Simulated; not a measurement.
# BHO (singlet): correlated methods under varied settings at distance O2–H3 = 1.332 Å

What do other methods and options give for BHO (singlet) at this geometry, and how long do they take?

Method: the settings change from run to run; program: unnamed code, Gaussian basis.

26 further runs of the same task are left out: 2 for a mislabelled method, 20 that didn't finish, 4 set aside as unsound or not needed.

### Step 1. What is computed

The geometry derives from a PBE0/def2-TZVP stationary point (not a proven minimum). One bond is set to the value named and the two fragments are kept rigid.

3 atoms, charge 0, spin multiplicity 1.

Atoms are counted from 1 here; the program's logs count them from 0.

Bond lengths: B1–O2 1.272 Å.

### Step 2. CCSD(T) on UHF/aug-cc-pVDZ

Contents of in.yaml:

```yaml
crystal:
  periodic: [false, false, false]
  atoms:
    - {symbol: B, position_ang: [0.000000, 0.000000, -1.292047]}
    - {symbol: O, position_ang: [0.000000, 0.000000, -0.019976]}
    - {symbol: H, position_ang: [0.000000, 0.000000, 1.312024]}
basis:
  gaussian: {orbitals: aug-cc-pVDZ}
magnetization: {spin_polarized: true, initial_magnetization: 0}
correlation: {method: ccsd_t, electrons: all}
output: {forces: true}
```

Command:

```sh
$ dft run in.yaml --threads 1 --pin off --events-out ev --progress --plain --max-ram 2393MiB
```

What it wrote (excerpt; [...] marks lines left out):

```text
Functional definition: HF
  name "HF"
  cite "Fock, Z. Phys. 61, 126 (1930) doi:10.1007/BF01340294"
  parent pbe
[...]
532 factors; integrals over basis functions are off by at most 1.0e-3 eV
[...]
mean field -2721.78647138 eV, -100.0238079300 hartree, gradient 2.3e-6 eV, S^2 0.000000; 3 other end points of the search recorded, 0 dependent functions left out
reference -2721.78647138 eV, -100.0238079300 hartree; 7, 7 occupied and 48, 48 virtual orbitals, 532 factors
second order -7.82652969 eV of doubles, -0.00000000 eV of singles
cycle   1  -7.79574565 eV  change    3.1e-2 eV  update   1.0e-1
[...]
cycle  14  -8.22645337 eV  change   -1.5e-6 eV  update   3.2e-7
perturbative correction -0.33620815 eV, -0.0123554217 hartree
[...]
Total energy: -2730.34913290 eV, -100.3384799371 hartree
Atom 0 at     0.000000     0.000000    -1.292047 Å, force     0.000000    -0.000000    -1.528520 eV/Å
Atom 1 at     0.000000     0.000000    -0.019976 Å, force    -0.000000     0.000000     7.166142 eV/Å
Atom 2 at     0.000000     0.000000     1.312024 Å, force     0.000000     0.000000    -5.637622 eV/Å
Dipole moment:     0.000000     0.000000     0.774921 e Å
```

Run time: 7 s. Hardware: 1 thread of Intel Xeon Platinum 8488C, shared host; peak memory 0.28 GiB.

From the report: ⟨S²⟩ of the determinant 0.000 (pure singlet: 0.00); correlation -8.5627 eV; T1 0.027; largest double amplitude 0.09.

### Step 3. MP2 on UHF/6-31G*

in.yaml, as its differences from that of step 2:

```diff
@@ -7,5 +7,5 @@
 basis:
-  gaussian: {orbitals: aug-cc-pVDZ}
+  gaussian: {orbitals: "6-31G*"}
 magnetization: {spin_polarized: true, initial_magnetization: 0}
-correlation: {method: ccsd_t, electrons: all}
-output: {forces: true}
+correlation: {method: mp2, electrons: outside_noble_gas}
+scf: {lower_state_search: light}
```

The command is unchanged.

What it wrote:

```text
Functional definition: HF
  name "HF"
  cite "Fock, Z. Phys. 61, 126 (1930) doi:10.1007/BF01340294"
  parent pbe
  exchange = exact_x
  correlation = 0
300 factors; integrals over basis functions are off by at most 8.0e-4 eV
mean field evaluation 1: about -2719.6114 eV, gradient 2.0e1 eV
mean field evaluation 2: about -2719.6141 eV, gradient 2.0e1 eV
mean field evaluation 4: about -2721.1632 eV, gradient 1.3e0 eV
mean field evaluation 8: about -2721.1799 eV, gradient 6.2e-4 eV
mean field evaluation 16: about -2721.1610 eV, gradient 6.6e-1 eV
mean field evaluation 32: about -2719.4341 eV, gradient 4.1e0 eV
mean field -2721.17987730 eV, -100.0015160088 hartree, gradient 3.9e-6 eV, S^2 0.000000; 4 other end points of the search recorded, 0 dependent functions left out
2 core orbitals not correlated: weight in the atoms' cores, before any rotation towards them, 1.000 or more for the frozen orbitals, at most 0.000 for the correlated occupied ones
reference -2721.17987730 eV, -100.0015160088 hartree; 5, 5 occupied and 25, 25 virtual orbitals, 300 factors
second order -7.07061147 eV of doubles, -0.00000000 eV of singles
Total energy: -2728.25048877 eV, -100.2613561878 hartree
```

It took 0.18 s on 1 thread of Intel Xeon Platinum 8488C, shared host.

From the report: ⟨S²⟩ of the determinant 0.000 (pure singlet: 0.00).

### Step 4. NEVPT4(SD)(4,7)/6-31G

Contents of in.yaml:

```yaml
crystal:
  periodic: [false, false, false]
  atoms:
    - {symbol: B, position_ang: [0.000000, 0.000000, -1.292047]}
    - {symbol: O, position_ang: [0.000000, 0.000000, -0.019976]}
    - {symbol: H, position_ang: [0.000000, 0.000000, 1.312024]}
basis:
  gaussian: {orbitals: 6-31G}
correlation: {method: fic_nevpt4_sd, electrons: valence, active_space: {window: {electrons: 4, orbitals: 7}}}
```

The command is unchanged.

What it wrote (excerpt; [...] marks lines left out):

```text
Functional definition: HF
  name "HF"
  cite "Fock, Z. Phys. 61, 126 (1930) doi:10.1007/BF01340294"
  parent pbe
[...]
233 factors; integrals over basis functions are off by at most 2.2e-4 eV
[...]
mean field -2720.37381842 eV, -99.9718938913 hartree, gradient 3.6e-6 eV, S^2 0.000000; 0 other end points of the search recorded, 0 dependent functions left out
reference -2720.37381842 eV, -99.9718938913 hartree; 7, 7 occupied and 13, 13 virtual orbitals, 233 factors
state -2722.14057400 eV, -100.0368209612 hartree
state -2722.14057400 eV, -100.0368209612 hartree; corrected -2725.70677182 eV, -100.1678763139 hartree
state -2722.11750021 eV, -100.0359730154 hartree
state -2722.11750021 eV, -100.0359730154 hartree; corrected -2725.78742476 eV, -100.1708402547 hartree
state -2722.11750021 eV, -100.0359730154 hartree; corrected -2725.78742476 eV, -100.1708402547 hartree
state -2721.75037594 eV, -100.0224814473 hartree
state -2721.75037594 eV, -100.0224814473 hartree; corrected -2725.76828951 eV, -100.1701370473 hartree
state -2722.11750021 eV, -100.0359730154 hartree; corrected -2725.78742476 eV, -100.1708402547 hartree
WARN: the results are in doubt because another end's mean lies 0.023 eV lower, and its corrected mean 0.081 eV higher
Total energy: -2725.78742476 eV, -100.1708402547 hartree
In doubt: another end's mean lies 0.023 eV lower, and its corrected mean 0.081 eV higher
```

Wall time 2.8 s (1 thread of Intel Xeon Platinum 8488C, shared host).

From the report: 151 determinants; active occupations 1.95, 1.91, 0.05, 0.04, 0.04, 0.01, 0.00. The program marks this result as in doubt; its last lines say why.

### Step 5. BCCD on RHF/def2-SVPD

in.yaml, as its differences from that of step 4:

```diff
@@ -7,3 +7,5 @@
 basis:
-  gaussian: {orbitals: 6-31G}
-correlation: {method: fic_nevpt4_sd, electrons: valence, active_space: {window: {electrons: 4, orbitals: 7}}}
+  gaussian: {orbitals: def2-SVPD}
+magnetization: {spin_polarized: false}
+correlation: {method: bccd, electrons: all}
+scf: {lower_state_search: light}
```

Same command.

What it wrote (excerpt; [...] marks lines left out):

```text
Functional definition: HF
  name "HF"
  cite "Fock, Z. Phys. 61, 126 (1930) doi:10.1007/BF01340294"
  parent pbe
[...]
499 factors; integrals over basis functions are off by at most 8.5e-4 eV
[...]
mean field -2719.44987481 eV, -99.9379395898 hartree, gradient 8.0e-7 eV, S^2 0.000000; 0 other end points of the search recorded, 0 dependent functions left out
reference -2719.44987481 eV, -99.9379395898 hartree; 7, 7 occupied and 44, 44 virtual orbitals, 499 factors
second order -7.68015038 eV of doubles, -0.00000000 eV of singles
cycle   1  -7.65770793 eV  change    2.2e-2 eV  update   1.0e-1
[...]
cycle  12  -8.05233628 eV  change   -1.0e-5 eV  update   4.2e-6
Total energy: -2727.50221108 eV, -100.2338574900 hartree
```

It took 0.6 s on 1 thread of Intel Xeon Platinum 8488C, shared host.

From the report: correlation -8.0523 eV; largest double amplitude 0.06.

### Step 6. CCSD(T) on RHF/def2-TZVP

in.yaml, as its differences from that of step 5:

```diff
@@ -7,5 +7,5 @@
 basis:
-  gaussian: {orbitals: def2-SVPD}
+  gaussian: {orbitals: def2-TZVP}
 magnetization: {spin_polarized: false}
-correlation: {method: bccd, electrons: all}
-scf: {lower_state_search: light}
+correlation: {method: ccsd_t, electrons: outside_noble_gas}
+output: {forces: true}
```

Same command.

What it wrote (excerpt; [...] marks lines left out):

```text
Functional definition: HF
  name "HF"
  cite "Fock, Z. Phys. 61, 126 (1930) doi:10.1007/BF01340294"
  parent pbe
[...]
455 factors; integrals over basis functions are off by at most 1.6e-3 eV
[...]
mean field -2722.60604069 eV, -100.0539265466 hartree, gradient 1.0e-6 eV, S^2 0.000000; 0 other end points of the search recorded, 0 dependent functions left out
2 core orbitals not correlated: weight in the atoms' cores, before any rotation towards them, 1.000 or more for the frozen orbitals, at most 0.000 for the correlated occupied ones
reference -2722.60604069 eV, -100.0539265466 hartree; 5, 5 occupied and 61, 61 virtual orbitals, 455 factors
second order -8.93340023 eV of doubles, -0.00000000 eV of singles
cycle   1  -8.82599738 eV  change    1.1e-1 eV  update   9.5e-2
[...]
cycle  12  -9.25443525 eV  change    9.3e-7 eV  update   2.2e-6
perturbative correction -0.42840819 eV, -0.0157437107 hartree
[...]
Total energy: -2732.28888413 eV, -100.4097644799 hartree
Atom 0 at     0.000000     0.000000    -1.292047 Å, force    -0.000000    -0.000000    -0.768215 eV/Å
Atom 1 at     0.000000     0.000000    -0.019976 Å, force     0.000000     0.000000     6.600792 eV/Å
Atom 2 at     0.000000     0.000000     1.312024 Å, force    -0.000000    -0.000000    -5.832577 eV/Å
Dipole moment:    -0.000000     0.000000     0.812666 e Å
```

Wall time 2.1 s (1 thread of Intel Xeon Platinum 8488C, shared host).

From the report: correlation -9.6828 eV; T1 0.029; largest double amplitude 0.06.

### Step 7. MP2 on UHF/def2-SVP

in.yaml, as its differences from that of step 6:

```diff
@@ -7,5 +7,5 @@
 basis:
-  gaussian: {orbitals: def2-TZVP}
-magnetization: {spin_polarized: false}
-correlation: {method: ccsd_t, electrons: outside_noble_gas}
+  gaussian: {orbitals: def2-SVP}
+magnetization: {spin_polarized: true, initial_magnetization: 0}
+correlation: {method: mp2, electrons: all}
 output: {forces: true}
```

The command is unchanged.

What it wrote (excerpt; [...] marks lines left out):

```text
Functional definition: HF
  name "HF"
  cite "Fock, Z. Phys. 61, 126 (1930) doi:10.1007/BF01340294"
  parent pbe
[...]
327 factors; integrals over basis functions are off by at most 1.5e-3 eV
[...]
mean field -2719.27143006 eV, -99.9313818665 hartree, gradient 2.8e-6 eV, S^2 0.000000; 4 other end points of the search recorded, 0 dependent functions left out
reference -2719.27143006 eV, -99.9313818665 hartree; 7, 7 occupied and 26, 26 virtual orbitals, 327 factors
second order -7.32147820 eV of doubles, -0.00000000 eV of singles
[...]
Total energy: -2726.59290826 eV, -100.2004412275 hartree
Atom 0 at     0.000000     0.000000    -1.292047 Å, force     0.000000     0.000000    -0.565099 eV/Å
Atom 1 at     0.000000     0.000000    -0.019976 Å, force    -0.000000    -0.000000     7.057433 eV/Å
Atom 2 at     0.000000     0.000000     1.312024 Å, force    -0.000000    -0.000000    -6.492335 eV/Å
Dipole moment:     0.000000    -0.000000     1.019287 e Å
```

Wall time 0.27 s (1 thread of Intel Xeon Platinum 8488C, shared host).

From the report: ⟨S²⟩ of the determinant 0.000 (pure singlet: 0.00).

### Step 8. All runs side by side

 † marks a result that the program doubts.

| level | correlated | functions | energy (eV) | time |
| --- | --- | --- | --- | --- |
| CCSD(T) on UHF/aug-cc-pVDZ | all | 55 | -2730.3491 | 7 s |
| MP2 on UHF/6-31G* | outside noble gas | 32 | -2728.2505 | 0.18 s |
| NEVPT4(SD)(4,7)/6-31G † | valence | 20 | -2725.7874 | 2.8 s |
| BCCD on RHF/def2-SVPD | all | 51 | -2727.5022 | 0.6 s |
| CCSD(T) on RHF/def2-TZVP | outside noble gas | 68 | -2732.2889 | 2.1 s |
| MP2 on UHF/def2-SVP | all | 33 | -2726.5929 | 0.27 s |

### Step 9. Results

| quantity | value |
| --- | --- |
| runs | 6 |
| quickest | MP2 on UHF/6-31G*, 0.18 s |
| slowest | CCSD(T) on UHF/aug-cc-pVDZ, 7 s |

Total energies in different bases, with other cores or another treatment of relativity can't be set against each other. CCSD(T) on UHF/aug-cc-pVDZ took 39 times as long as MP2 on UHF/6-31G*; the jobs differ in more than the method.
